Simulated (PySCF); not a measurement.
**C2H3 (SMILES [CH]=C): UPBE/STO-6G**

Aim: the energy change on altering one bond length of C2H3 at UPBE/STO-6G, from 2 runs. The job is set up through a Python script.

The results are computed with PySCF 2.14.0.

8 further runs of the same task are left out: 8 set aside as unsound or not needed.

### Step 1. The system as given

The species is C2H3 (5 atoms), meant as a doublet with charge 0. As SMILES, `[CH]=C`. The coordinates come from a GFN2-xTB relaxation.

Bond lengths: C1–C2 1.288 Å, C1–H3 1.065 Å, C2–H4 1.094 Å, C2–H5 1.082 Å. Angles: C1–C2–H4 124.3°, C1–C2–H5 122.2°, C2–C1–H3 139.3°, H4–C2–H5 113.5°.

### Step 2. A single-point energy at UPBE/STO-6G

run.py

```python
from pyscf import gto, dft

system = gto.M(
    atom='''
C        0.488520      -0.426400       0.565940
C       -0.135750       0.376760      -0.223760
H        0.488770      -1.456780       0.834720
H       -0.941450       0.075310      -0.899950
H        0.099910       1.431120      -0.276960
''',
    verbose=3,
    max_memory=1860,
    basis='sto-6g',
    spin=1,
)

calc0 = dft.UKS(system)
calc0.xc = 'pbe'
calc0.conv_tol = 1e-10
calc0.grids.level = 5
calc0.kernel()
if not calc0.converged:
    calc0 = calc0.newton().run(calc0.mo_coeff, calc0.mo_occ)

e_tot = calc0.e_tot
print('E(%s) = %.9f' % ('PBE', e_tot))
```

The run is started by

```console
OMP_NUM_THREADS=1 python run.py
```

Standard output:

```text
converged SCF energy = -77.5743120514248  <S^2> = 0.76136282  2S+1 = 2.0113307
E(PBE) = -77.574312051
```

It took 2.8 s on 1 thread of Arm Neoverse V2, shared host; peak memory 0.18 GiB.

### Step 3. The distorted shape

start.xyz

```xyz
5

C      0.064335    -2.324232     0.661699
C     -0.559935    -1.521072    -0.128001
H      0.064585    -3.354612     0.930479
H     -1.365635    -1.822522    -0.804191
H      0.099910     1.431120    -0.276960
```

input.py

```python
from pyscf import gto, dft

system = gto.Mole()
system.atom = 'start.xyz'
system.basis = 'sto-6g'
system.max_memory = 1860
system.verbose = 4
system.spin = 1
system.build()

mf = dft.UKS(system, xc='pbe')
mf.conv_tol = 1e-10
mf.grids.level = 5
mf.kernel()
if not mf.converged:
    mf = mf.newton().run(mf.mo_coeff, mf.mo_occ)

energy = mf.e_tot
print('E(%s) = %.9f' % ('PBE', energy))
```

The run is started by

```console
OMP_NUM_THREADS=1 python input.py
```

Standard output:

```text
PySCF version 2.14.0

[INPUT] num. atoms = 5
[INPUT] num. electrons = 15
[INPUT] charge = 0
[INPUT] spin (= nelec alpha-beta = 2S) = 1
[INPUT] symmetry False subgroup None
[INPUT] Mole.unit = angstrom
[INPUT] Symbol           X                Y                Z      unit          X                Y                Z       unit  Magmom
[INPUT]  1 C      0.064335000000  -2.324232000000   0.661699000000 AA    0.121575530224  -4.392161929950   1.250429886899 Bohr   0.0
[INPUT]  2 C     -0.559935000000  -1.521072000000  -0.128001000000 AA   -1.058123797558  -2.874409495744  -0.241886833670 Bohr   0.0
[INPUT]  3 H      0.064585000000  -3.354612000000   0.930479000000 AA    0.122047961755  -6.339297934179   1.758350474659 Bohr   0.0
[INPUT]  4 H     -1.365635000000  -1.822522000000  -0.804191000000 AA   -2.580676136120  -3.444067435995  -1.519700741840 Bohr   0.0
[INPUT]  5 H      0.099910000000   1.431120000000  -0.276960000000 AA    0.188802537105   2.704424851388  -0.523378547460 Bohr   0.0

nuclear repulsion = 25.9377654001261
number of shells = 9
number of NR pGTOs = 78
number of NR cGTOs = 13
basis = sto-6g
ecp = {}

******** <class 'pyscf.dft.uks.UKS'> ********
method = UKS
initial guess = minao
damping factor = 0
level_shift factor = 0
DIIS = <class 'pyscf.scf.diis.CDIIS'>
diis_start_cycle = 1
diis_space = 8
diis_damp = 0
SCF conv_tol = 1e-10
SCF conv_tol_grad = None
SCF max_cycles = 50
direct_scf = True
direct_scf_tol = 1e-13
number electrons alpha = 8  beta = 7
XC library pyscf.dft.libxc version 7.0.0
    S. Lehtola, C. Steigemann, M. J.T. Oliveira, and M. A.L. Marques.,  SoftwareX 7, 1–5 (2018)
XC functionals = pbe
    J. P. Perdew, K. Burke, and M. Ernzerhof.,  Phys. Rev. Lett. 77, 3865 (1996)
    J. P. Perdew, K. Burke, and M. Ernzerhof.,  Phys. Rev. Lett. 78, 1396 (1997)
    J. P. Perdew, K. Burke, and M. Ernzerhof.,  Phys. Rev. Lett. 77, 3865 (1996)
    J. P. Perdew, K. Burke, and M. Ernzerhof.,  Phys. Rev. Lett. 78, 1396 (1997)
radial grids:
    Treutler-Ahlrichs [JCP 102, 346 (1995); DOI:10.1063/1.469408] (M4) radial grids

becke partition: Becke, JCP 88, 2547 (1988); DOI:10.1063/1.454033
pruning grids: <function nwchem_prune>
grids dens level: 5
symmetrized grids: False
atomic radii adjust function: <function treutler_atomic_radii_adjust>
small_rho_cutoff = 0
Set gradient conv threshold to 1e-05
tot grids = 156576
init E= -77.4578369124064
[... the frontier-level lines of each cycle are left out ...]


cycle= 1 E= -77.3973787672876  delta_E= 0.0605  |g|= 0.117  |ddm|= 2.06
cycle= 2 E= -77.3203510876001  delta_E= 0.077  |g|= 0.388  |ddm|= 0.581
cycle= 3 E= -77.3991477006065  delta_E= -0.0788  |g|= 0.136  |ddm|= 0.547
cycle= 4 E= -77.41031258111  delta_E= -0.0112  |g|= 0.00337  |ddm|= 0.153
cycle= 5 E= -77.410330982346  delta_E= -1.84e-05  |g|= 0.000842  |ddm|= 0.00893
cycle= 6 E= -77.4103332473809  delta_E= -2.27e-06  |g|= 0.00049  |ddm|= 0.00413
cycle= 7 E= -77.4103343971736  delta_E= -1.15e-06  |g|= 0.000297  |ddm|= 0.00298
cycle= 8 E= -77.4103364489836  delta_E= -2.05e-06  |g|= 0.000187  |ddm|= 0.00777
cycle= 9 E= -77.4103375601823  delta_E= -1.11e-06  |g|= 2.11e-05  |ddm|= 0.0103
cycle= 10 E= -77.4103375703099  delta_E= -1.01e-08  |g|= 1.4e-05  |ddm|= 0.000898
cycle= 11 E= -77.4103375707491  delta_E= -4.39e-10  |g|= 4.5e-06  |ddm|= 0.000126
cycle= 12 E= -77.4103375708103  delta_E= -6.12e-11  |g|= 5.49e-07  |ddm|= 5.22e-05
Extra cycle  E= -77.4103375708117  delta_E= -1.45e-12  |g|= 4.98e-07  |ddm|= 3.74e-06
converged SCF energy = -77.4103375708117  <S^2> = 0.75251075  2S+1 = 2.0025092
E(PBE) = -77.410337571
```

Wall time 3.3 s (1 thread of Arm Neoverse V2, shared host); peak memory 0.18 GiB.

### Step 4. Summary of results

At UPBE/STO-6G:

| quantity | value |
| --- | --- |
| first shape: total energy | -77.57431 Eh |
| first shape: dipole moment | 0.39 D |
| first shape: HOMO energy (highest over α and β) | -3.31 eV |
| first shape: LUMO energy (lowest over α and β) | -0.10 eV |
| first shape: ⟨S²⟩ | 0.761 |
| distorted shape: total energy | -77.41034 Eh |
| distorted shape: dipole moment | 0.99 D |
| distorted shape: HOMO energy (highest over α and β) | -4.37 eV |
| distorted shape: LUMO energy (lowest over α and β) | -0.69 eV |
| distorted shape: ⟨S²⟩ | 0.753 |
| energy change with the C2–H5 bond stretched from 1.082 to 3.029 Å | 4.462 eV |

With the C2–H5 bond stretched from 1.082 to 3.029 Å the energy rises by 4.46 eV (431 kJ/mol). The first shape isn't relaxed at this level, so the change isn't measured from a minimum. The minimal basis adds a large error of its own. Mulliken charges (first shape) run from -0.21 on C2 to +0.10 on H5; they depend strongly on the basis. Mulliken charges (distorted shape) run from -0.13 on C2 to +0.13 on H3; they depend strongly on the basis.
